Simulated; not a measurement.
# AlSiH (triplet): from Hartree-Fock to the top rungs at distance Al2–H3 = 1.794 Å, 6-31G, part 2 of 2

Gaussian basis; 6-31G, core rule «outside noble gas», up to 10 orbitals frozen. Earlier steps stand in the parts before.

### Step 10. CCSDTQ on ROHF

Input file in.yaml:

```yaml
crystal:
  periodic: [false, false, false]
  atoms:
    - {symbol: Si, position_ang: [0.000000, 0.000000, 2.153645]}
    - {symbol: Al, position_ang: [0.000000, 0.000000, -0.179822]}
    - {symbol: H, position_ang: [0.000000, 0.000000, -1.973822]}
basis:
  gaussian: {orbitals: 6-31G}
magnetization: {spin_polarized: false, initial_magnetization: 2}
correlation: {method: ccsdtq, electrons: outside_noble_gas}
```

The run is started by

```console
dft run in.yaml --threads 1 --pin off --events-out ev --progress --plain --max-ram 2393MiB
```

Standard output:

```text
Functional definition: HF
  name "HF"
  cite "Fock, Z. Phys. 61, 126 (1930) doi:10.1007/BF01340294"
  parent pbe
  exchange = exact_x
  correlation = 0
543 factors; integrals over basis functions are off by at most 6.8e-8 eV
mean field evaluation 1: about -14456.4480 eV, gradient 6.5e0 eV
mean field evaluation 2: about -14456.4506 eV, gradient 6.5e0 eV
mean field evaluation 4: about -14456.8077 eV, gradient 4.5e-1 eV
mean field evaluation 8: about -14456.8095 eV, gradient 4.4e-4 eV
mean field evaluation 16: about -14456.8095 eV, gradient 2.2e-6 eV
mean field evaluation 32: about -14454.4283 eV, gradient 1.2e-1 eV
mean field evaluation 64: about -14453.7237 eV, gradient 4.8e-4 eV
mean field -14456.80946632 eV, -531.2779487098 hartree, gradient 2.2e-6 eV, S^2 2.000000; 2 other end points of the search recorded, 0 dependent functions left out
determinant -14456.80946632 eV, -531.2779487098 hartree, with singles and doubles -14459.19752024 eV, -531.3657080727 hartree
determinant -14455.01780704 eV, -531.2121064459 hartree, with singles and doubles -14457.82822001 eV, -531.3153872176 hartree
determinant -14454.42573078 eV, -531.1903480445 hartree, with singles and doubles -14456.55440274 eV, -531.2685752963 hartree
10 core orbitals not correlated: weight in the atoms' cores, before any rotation towards them, 1.000 or more for the frozen orbitals, at most 0.000 for the correlated occupied ones
reference -14456.80946632 eV, -531.2779487098 hartree; 5, 3 occupied and 13, 15 virtual orbitals, 543 factors
second order -1.71507259 eV of doubles, -0.02730084 eV of singles
cycle   1  -2.13070260 eV  change   -3.9e-1 eV  update   9.0e-2
cycle   2  -2.39561969 eV  change   -2.6e-1 eV  update   4.6e-2
cycle   3  -2.49317322 eV  change   -9.8e-2 eV  update   2.6e-2
cycle   4  -2.50521641 eV  change   -1.2e-2 eV  update   1.0e-2
cycle   5  -2.50719304 eV  change   -2.0e-3 eV  update   4.5e-3
cycle   6  -2.50884253 eV  change   -1.6e-3 eV  update   2.1e-3
cycle   7  -2.50791570 eV  change    9.3e-4 eV  update   9.8e-4
cycle   8  -2.50782185 eV  change    9.4e-5 eV  update   5.7e-4
cycle   9  -2.50837293 eV  change   -5.5e-4 eV  update   3.3e-4
cycle  10  -2.50823010 eV  change    1.4e-4 eV  update   2.1e-4
cycle  11  -2.50829444 eV  change   -6.4e-5 eV  update   1.2e-4
cycle  12  -2.50825902 eV  change    3.5e-5 eV  update   6.2e-5
cycle  13  -2.50828329 eV  change   -2.4e-5 eV  update   3.4e-5
cycle  14  -2.50830749 eV  change   -2.4e-5 eV  update   1.7e-5
cycle  15  -2.50830832 eV  change   -8.3e-7 eV  update   8.0e-6
cycle  16  -2.50830373 eV  change    4.6e-6 eV  update   4.5e-6
cycle  17  -2.50830182 eV  change    1.9e-6 eV  update   2.5e-6
cycle  18  -2.50830029 eV  change    1.5e-6 eV  update   1.4e-6
cycle  19  -2.50830005 eV  change    2.4e-7 eV  update   7.1e-7
Total energy: -14459.31776637 eV, -531.3701270364 hartree
```

Run time: 24 s. Hardware: 1 thread of Arm Neoverse V1, shared host.

From the report: correlation -2.5083 eV; T1 0.034; largest double amplitude 0.09.

### Step 11. CCSDTQ on UHF

Changes to in.yaml since step 10:

```diff
@@ -8,3 +8,3 @@
   gaussian: {orbitals: 6-31G}
-magnetization: {spin_polarized: false, initial_magnetization: 2}
+magnetization: {spin_polarized: true, initial_magnetization: 2}
 correlation: {method: ccsdtq, electrons: outside_noble_gas}
```

Same command.

Standard output:

```text
Functional definition: HF
  name "HF"
  cite "Fock, Z. Phys. 61, 126 (1930) doi:10.1007/BF01340294"
  parent pbe
  exchange = exact_x
  correlation = 0
543 factors; integrals over basis functions are off by at most 6.8e-8 eV
mean field evaluation 1: about -14456.4387 eV, gradient 5.2e0 eV
mean field evaluation 2: about -14456.4417 eV, gradient 5.2e0 eV
mean field evaluation 4: about -14456.8452 eV, gradient 5.9e-1 eV
mean field evaluation 8: about -14456.8544 eV, gradient 8.4e-3 eV
mean field evaluation 16: about -14456.8477 eV, gradient 2.3e-1 eV
mean field evaluation 32: about -14455.5851 eV, gradient 1.3e-1 eV
mean field evaluation 64: about -14453.6459 eV, gradient 4.0e-2 eV
mean field evaluation 96: about -14453.8560 eV, gradient 2.1e-1 eV
mean field -14456.85444169 eV, -531.2796015241 hartree, gradient 2.0e-6 eV, S^2 2.008343; 6 other end points of the search recorded, 0 dependent functions left out
determinant -14456.85444169 eV, -531.2796015241 hartree, with singles and doubles -14459.19845905 eV, -531.3657425733 hartree
determinant -14455.58795902 eV, -531.2330591445 hartree, with singles and doubles -14457.80784155 eV, -531.3146383227 hartree
determinant -14454.51735003 eV, -531.1937149899 hartree, with singles and doubles -14456.55372789 eV, -531.2685504960 hartree
determinant -14453.85789102 eV, -531.1694803181 hartree, with singles and doubles -14456.12559746 eV, -531.2528169929 hartree
determinant -14453.64614695 eV, -531.1616988672 hartree, with singles and doubles -14455.70579244 eV, -531.2373894429 hartree
10 core orbitals not correlated: weight in the atoms' cores, before any rotation towards them, 1.000 or more for the frozen orbitals, at most 0.000 for the correlated occupied ones
reference -14456.85444169 eV, -531.2796015241 hartree; 5, 3 occupied and 13, 15 virtual orbitals, 543 factors
second order -1.70126467 eV of doubles, -0.00000000 eV of singles
cycle   1  -2.08476990 eV  change   -3.8e-1 eV  update   9.0e-2
cycle   2  -2.34981105 eV  change   -2.7e-1 eV  update   4.6e-2
cycle   3  -2.44930350 eV  change   -9.9e-2 eV  update   2.6e-2
cycle   4  -2.45965874 eV  change   -1.0e-2 eV  update   1.0e-2
cycle   5  -2.46187533 eV  change   -2.2e-3 eV  update   4.4e-3
cycle   6  -2.46390225 eV  change   -2.0e-3 eV  update   2.1e-3
cycle   7  -2.46301899 eV  change    8.8e-4 eV  update   1.0e-3
cycle   8  -2.46285765 eV  change    1.6e-4 eV  update   6.1e-4
cycle   9  -2.46349988 eV  change   -6.4e-4 eV  update   3.7e-4
cycle  10  -2.46330526 eV  change    1.9e-4 eV  update   2.2e-4
cycle  11  -2.46337766 eV  change   -7.2e-5 eV  update   1.3e-4
cycle  12  -2.46333998 eV  change    3.8e-5 eV  update   6.6e-5
cycle  13  -2.46336970 eV  change   -3.0e-5 eV  update   3.6e-5
cycle  14  -2.46339614 eV  change   -2.6e-5 eV  update   1.7e-5
cycle  15  -2.46339582 eV  change    3.2e-7 eV  update   8.5e-6
cycle  16  -2.46339117 eV  change    4.7e-6 eV  update   4.7e-6
cycle  17  -2.46338952 eV  change    1.7e-6 eV  update   2.6e-6
cycle  18  -2.46338826 eV  change    1.3e-6 eV  update   1.4e-6
cycle  19  -2.46338820 eV  change    5.9e-8 eV  update   7.7e-7
Total energy: -14459.31782989 eV, -531.3701293708 hartree
```

It took 24 s on 1 thread of Arm Neoverse V1, shared host.

From the report: ⟨S²⟩ of the determinant 2.008 (pure triplet: 2.00); correlation -2.4634 eV; T1 0.031; largest double amplitude 0.09.

### Step 12. CASSCF and MRCISD+Q, 4 electrons in 4 orbitals

Changes to in.yaml since step 11:

```diff
@@ -8,3 +8,3 @@
   gaussian: {orbitals: 6-31G}
-magnetization: {spin_polarized: true, initial_magnetization: 2}
-correlation: {method: ccsdtq, electrons: outside_noble_gas}
+magnetization: {spin_polarized: false, initial_magnetization: 2}
+correlation: {method: fic_mrcisd_q, electrons: outside_noble_gas, active_space: {window: {electrons: 4, orbitals: 4}}}
```

Launched as before.

Standard output:

```text
Functional definition: HF
  name "HF"
  cite "Fock, Z. Phys. 61, 126 (1930) doi:10.1007/BF01340294"
  parent pbe
  exchange = exact_x
  correlation = 0
310 factors; integrals over basis functions are off by at most 1.3e-4 eV
mean field evaluation 1: about -14456.4484 eV, gradient 6.5e0 eV
mean field evaluation 2: about -14456.4507 eV, gradient 6.5e0 eV
mean field evaluation 4: about -14456.8076 eV, gradient 4.5e-1 eV
mean field evaluation 8: about -14456.8094 eV, gradient 3.8e-4 eV
mean field -14456.80940964 eV, -531.2779466271 hartree, gradient 2.1e-6 eV, S^2 2.000000; 0 other end points of the search recorded, 0 dependent functions left out
reference -14456.80940964 eV, -531.2779466271 hartree; 15, 13 occupied and 13, 15 virtual orbitals, 310 factors
state -14457.31889708 eV, -531.2966699450 hartree
contracted CI cycle   1: correlation 0.00000000 eV, 0.0000000000 hartree, residual 6.95e0 eV
contracted CI cycle   2: correlation -1.69777921 eV, -0.0623922353 hartree, residual 1.62e0 eV
contracted CI cycle   3: correlation -1.80528806 eV, -0.0663431124 hartree, residual 8.07e-1 eV
contracted CI cycle   4: correlation -1.82915845 eV, -0.0672203333 hartree, residual 3.27e-1 eV
contracted CI cycle   5: correlation -1.83306997 eV, -0.0673640787 hartree, residual 1.30e-1 eV
contracted CI cycle   6: correlation -1.83360814 eV, -0.0673838562 hartree, residual 5.50e-2 eV
contracted CI cycle   7: correlation -1.83369645 eV, -0.0673871018 hartree, residual 2.65e-2 eV
contracted CI cycle   8: correlation -1.83371546 eV, -0.0673878004 hartree, residual 1.05e-2 eV
contracted CI cycle   9: correlation -1.83371899 eV, -0.0673879301 hartree, residual 4.73e-3 eV
contracted CI cycle  10: correlation -1.83371961 eV, -0.0673879529 hartree, residual 2.17e-3 eV
contracted CI cycle  11: correlation -1.83371974 eV, -0.0673879573 hartree, residual 9.17e-4 eV
state -14457.31889708 eV, -531.2966699450 hartree; corrected -14459.32070081 eV, -531.3702348752 hartree
Total energy: -14459.32070081 eV, -531.3702348752 hartree
```

Wall time 0.84 s (1 thread of Arm Neoverse V1, shared host).

From the report: 10 determinants; active occupations 1.96, 1.00, 1.00, 0.04.

### Step 13. CASSCF and NEVPT2, 4 electrons in 4 orbitals

Changes to in.yaml since step 12:

```diff
@@ -9,2 +9,2 @@
 magnetization: {spin_polarized: false, initial_magnetization: 2}
-correlation: {method: fic_mrcisd_q, electrons: outside_noble_gas, active_space: {window: {electrons: 4, orbitals: 4}}}
+correlation: {method: sc_nevpt2, electrons: outside_noble_gas, active_space: {window: {electrons: 4, orbitals: 4}}}
```

Same command.

Standard output:

```text
Functional definition: HF
  name "HF"
  cite "Fock, Z. Phys. 61, 126 (1930) doi:10.1007/BF01340294"
  parent pbe
  exchange = exact_x
  correlation = 0
310 factors; integrals over basis functions are off by at most 1.3e-4 eV
mean field evaluation 1: about -14456.4484 eV, gradient 6.5e0 eV
mean field evaluation 2: about -14456.4507 eV, gradient 6.5e0 eV
mean field evaluation 4: about -14456.8076 eV, gradient 4.5e-1 eV
mean field evaluation 8: about -14456.8094 eV, gradient 3.8e-4 eV
mean field -14456.80940964 eV, -531.2779466271 hartree, gradient 2.1e-6 eV, S^2 2.000000; 0 other end points of the search recorded, 0 dependent functions left out
reference -14456.80940964 eV, -531.2779466271 hartree; 15, 13 occupied and 13, 15 virtual orbitals, 310 factors
state -14457.31889708 eV, -531.2966699450 hartree
state -14457.31889708 eV, -531.2966699450 hartree; corrected -14458.61429128 eV, -531.3442748037 hartree
Total energy: -14458.61429128 eV, -531.3442748037 hartree
```

Wall time 0.57 s (1 thread of Arm Neoverse V1, shared host).

From the report: 10 determinants; active occupations 1.96, 1.00, 1.00, 0.04.

### Step 14. CASSCF and MRCISD+Q, 8 electrons in 9 orbitals

Changes to in.yaml since step 13:

```diff
@@ -9,2 +9,2 @@
 magnetization: {spin_polarized: false, initial_magnetization: 2}
-correlation: {method: sc_nevpt2, electrons: outside_noble_gas, active_space: {window: {electrons: 4, orbitals: 4}}}
+correlation: {method: fic_mrcisd_q, electrons: outside_noble_gas, active_space: {window: {electrons: 8, orbitals: 9}, shells: [{species: Al, l: s, shell: 3}, {species: Al, l: p, shell: 3}, {species: H, l: s, shell: 1}, {species: Si, l: s, shell: 3}, {species: Si, l: p, shell: 3}]}}
```

The command is unchanged.

Standard output:

```text
Functional definition: HF
  name "HF"
  cite "Fock, Z. Phys. 61, 126 (1930) doi:10.1007/BF01340294"
  parent pbe
  exchange = exact_x
  correlation = 0
543 factors; integrals over basis functions are off by at most 6.8e-8 eV
mean field evaluation 1: about -14456.4480 eV, gradient 6.5e0 eV
mean field evaluation 2: about -14456.4506 eV, gradient 6.5e0 eV
mean field evaluation 4: about -14456.8077 eV, gradient 4.5e-1 eV
mean field evaluation 8: about -14456.8095 eV, gradient 4.4e-4 eV
mean field -14456.80946632 eV, -531.2779487098 hartree, gradient 2.2e-6 eV, S^2 2.000000; 0 other end points of the search recorded, 0 dependent functions left out
reference -14456.80946632 eV, -531.2779487098 hartree; 15, 13 occupied and 13, 15 virtual orbitals, 543 factors
state -14458.64697374 eV, -531.3454758619 hartree
contracted CI cycle   1: correlation 0.00000000 eV, 0.0000000000 hartree, residual 4.54e0 eV
contracted CI cycle   2: correlation -0.62060745 eV, -0.0228069031 hartree, residual 1.05e0 eV
contracted CI cycle   3: correlation -0.65046967 eV, -0.0239043195 hartree, residual 2.53e-1 eV
contracted CI cycle   4: correlation -0.65205898 eV, -0.0239627256 hartree, residual 7.92e-2 eV
contracted CI cycle   5: correlation -0.65218221 eV, -0.0239672540 hartree, residual 2.02e-2 eV
contracted CI cycle   6: correlation -0.65219170 eV, -0.0239676029 hartree, residual 5.54e-3 eV
contracted CI cycle   7: correlation -0.65219244 eV, -0.0239676299 hartree, residual 1.54e-3 eV
contracted CI cycle   8: correlation -0.65219249 eV, -0.0239676318 hartree, residual 4.53e-4 eV
state -14458.64697374 eV, -531.3454758619 hartree; corrected -14459.31476940 eV, -531.3700168999 hartree
Total energy: -14459.31476940 eV, -531.3700168999 hartree
Checks for a lower state left out: starts, orbital_swaps
```

It took 4.8 s on 1 thread of Arm Neoverse V1, shared host; peak memory 0.32 GiB.

From the report: 3,880 determinants; active occupations 1.98, 1.95, 1.92, 0.98, 0.98, 0.08, 0.04, 0.04, 0.02.

### Step 15. CASSCF and NEVPT2, 8 electrons in 9 orbitals

Input file in.yaml:

```yaml
crystal:
  periodic: [false, false, false]
  atoms:
    - {symbol: Si, position_ang: [0.000000, 0.000000, 2.153645]}
    - {symbol: Al, position_ang: [0.000000, 0.000000, -0.179822]}
    - {symbol: H, position_ang: [0.000000, 0.000000, -1.973822]}
basis:
  gaussian: {orbitals: 6-31G}
magnetization: {spin_polarized: false, initial_magnetization: 2}
correlation: {method: sc_nevpt2, electrons: outside_noble_gas, active_space: {window: {electrons: 8, orbitals: 9}, shells: [{species: Al, l: s, shell: 3}, {species: Al, l: p, shell: 3}, {species: H, l: s, shell: 1}, {species: Si, l: s, shell: 3}, {species: Si, l: p, shell: 3}]}}
```

Same command.

Standard output:

```text
Functional definition: HF
  name "HF"
  cite "Fock, Z. Phys. 61, 126 (1930) doi:10.1007/BF01340294"
  parent pbe
  exchange = exact_x
  correlation = 0
543 factors; integrals over basis functions are off by at most 6.8e-8 eV
mean field evaluation 1: about -14456.4480 eV, gradient 6.5e0 eV
mean field evaluation 2: about -14456.4506 eV, gradient 6.5e0 eV
mean field evaluation 4: about -14456.8077 eV, gradient 4.5e-1 eV
mean field evaluation 8: about -14456.8095 eV, gradient 4.4e-4 eV
mean field -14456.80946632 eV, -531.2779487098 hartree, gradient 2.2e-6 eV, S^2 2.000000; 0 other end points of the search recorded, 0 dependent functions left out
reference -14456.80946632 eV, -531.2779487098 hartree; 15, 13 occupied and 13, 15 virtual orbitals, 543 factors
state -14458.64697374 eV, -531.3454758619 hartree
state -14458.64697374 eV, -531.3454758619 hartree; corrected -14459.11430288 eV, -531.3626498911 hartree
Total energy: -14459.11430288 eV, -531.3626498911 hartree
Checks for a lower state left out: starts, orbital_swaps
```

It took 3.3 s on 1 thread of Arm Neoverse V1, shared host.

From the report: 3,880 determinants; active occupations 1.98, 1.95, 1.92, 0.98, 0.98, 0.08, 0.04, 0.04, 0.02.

### Step 16. Full CI

Input file in.yaml:

```yaml
crystal:
  periodic: [false, false, false]
  atoms:
    - {symbol: Si, position_ang: [0.000000, 0.000000, 2.153645]}
    - {symbol: Al, position_ang: [0.000000, 0.000000, -0.179822]}
    - {symbol: H, position_ang: [0.000000, 0.000000, -1.973822]}
basis:
  gaussian: {orbitals: 6-31G}
magnetization: {spin_polarized: false, initial_magnetization: 2}
correlation: {method: fci, electrons: outside_noble_gas}
```

Same command.

Standard output:

```text
Functional definition: HF
  name "HF"
  cite "Fock, Z. Phys. 61, 126 (1930) doi:10.1007/BF01340294"
  parent pbe
  exchange = exact_x
  correlation = 0
543 factors; integrals over basis functions are off by at most 6.8e-8 eV
mean field evaluation 1: about -14456.4480 eV, gradient 6.5e0 eV
mean field evaluation 2: about -14456.4506 eV, gradient 6.5e0 eV
mean field evaluation 4: about -14456.8077 eV, gradient 4.5e-1 eV
mean field evaluation 8: about -14456.8095 eV, gradient 4.4e-4 eV
mean field -14456.80946632 eV, -531.2779487098 hartree, gradient 2.2e-6 eV, S^2 2.000000; 0 other end points of the search recorded, 0 dependent functions left out
mean field evaluation 16: about -14456.8514 eV, gradient 2.4e-1 eV
10 core orbitals not correlated: weight in the atoms' cores, before any rotation towards them, 1.000 or more for the frozen orbitals, at most 0.000 for the correlated occupied ones
reference -14456.80946632 eV, -531.2779487098 hartree; 5, 3 occupied and 13, 15 virtual orbitals, 543 factors
state -14459.31822604 eV, -531.3701439289 hartree
Total energy: -14459.31822604 eV, -531.3701439289 hartree
```

It took 18 s on 1 thread of Arm Neoverse V1, shared host; peak memory 0.29 GiB.

From the report: 2,340,352 determinants, symmetry A2.

### Step 17. Natural occupations

Natural occupations of the FCI state about the gap (report; correlated orbitals 1 to 10): 1.964, 1.943, 1.907, 0.977, 0.977, 0.087, 0.044, 0.044, 0.022, 0.009. The count of effectively unpaired electrons, Σ n²(2 − n)², is 2.09; a single determinant of this spin has 2.

### Step 18. All levels against the top one

The yardstick is full CI for this spin, exact in this basis with these frozen cores. Rows without a time come out of other runs: HF, MP2 and CCSD of CCSD(T), CCSDT of CCSDT(Q), CASSCF and MRCISD of the multireference runs.

Differences are taken before rounding.

```csv
method,energy from the lowest RHF (meV),from FCI (meV),time
RHF,0.0,+2508.8,
UHF,-45.0,+2463.8,
RMP2,-1742.4,+766.5,
UMP2,-1746.2,+762.6,
CISD,-2270.9,+237.9,0.69 s
RCCSD,-2387.8,+121.1,
UCCSD,-2388.6,+120.2,
RCCSD(T),-2468.1,+40.7,0.6 s
UCCSD(T),-2468.4,+40.4,0.78 s
BCCD(T),-2463.5,+45.3,0.69 s
RCCSDT,-2501.5,+7.3,
UCCSDT,-2501.6,+7.2,
CISDTQ,-2501.7,+7.2,4.6 s
RCCSDT(Q),-2507.3,+1.5,3.1 s
UCCSDT(Q),-2508.3,+0.6,3.1 s
RCCSDTQ,-2508.4,+0.5,24 s
UCCSDTQ,-2508.4,+0.4,24 s
CASSCF pair,-509.5,+1999.3,
NEVPT2 pair,-1804.9,+703.9,0.57 s
MRCISD pair,-2343.2,+165.6,
MRCISD+Q pair,-2511.3,-2.5,0.84 s
CASSCF valence,-1837.6,+671.3,
NEVPT2 valence,-2304.9,+203.9,3.3 s
MRCISD valence,-2489.8,+19.1,
MRCISD+Q valence,-2505.4,+3.5,4.8 s
FCI,-2508.8,0,18 s
```

Among the levels timed on like hardware and quicker than the yardstick, those that no quicker one beats, quickest first: NEVPT2 pair (0.57 s, +703.9 meV); RCCSD(T) (0.6 s, +40.7 meV); UCCSD(T) (0.78 s, +40.4 meV); MRCISD+Q pair (0.84 s, -2.5 meV); UCCSDT(Q) (3.1 s, +0.6 meV).

### Step 19. Summary of results

This closing draws on all 2 parts.

| quantity | value |
| --- | --- |
| FCI below the RHF energy | -2.5088 eV |
| RMP2 from FCI | +766.5 meV |
| UMP2 from FCI | +762.6 meV |
| RCCSD from FCI | +121.1 meV |
| RCCSD(T) from FCI | +40.7 meV |
| UCCSD(T) from FCI | +40.4 meV |
| RCCSDT(Q) from FCI | +1.5 meV |
| UCCSDT(Q) from FCI | +0.6 meV |
| NEVPT2 pair from FCI | +703.9 meV |
| MRCISD+Q pair from FCI | -2.5 meV |
| NEVPT2 valence from FCI | +203.9 meV |
| levels within 1 kcal/mol (43 meV) | RCCSD(T), UCCSD(T), RCCSDT, UCCSDT, CISDTQ, RCCSDT(Q), UCCSDT(Q), RCCSDTQ, UCCSDTQ, MRCISD+Q pair, MRCISD valence, MRCISD+Q valence |
| T1 diagnostic | 0.036 |
| effectively unpaired electrons | 2.09 |

In words: RCCSD(T) lands +40.7 meV from the yardstick (1.6 % of the correlation energy). MRCISD+Q pair falls below full CI: the +Q correction isn't variational, and the cores differ from full CI's. One determinant dominates. Of the multireference levels listed MRCISD+Q pair comes nearest in total energy (-2.5 meV), which doesn't show that its space is the better one. These misses are within one basis, not against nature; the frozen cores of restricted and unrestricted runs differ, which can shift their rows.

For cost: UCCSDT(Q) gets within 0.6 meV in 3.1 s, where FCI took 18 s; the quickest level in the cost chart, NEVPT2 pair, takes 0.57 s and misses by 703.9 meV.
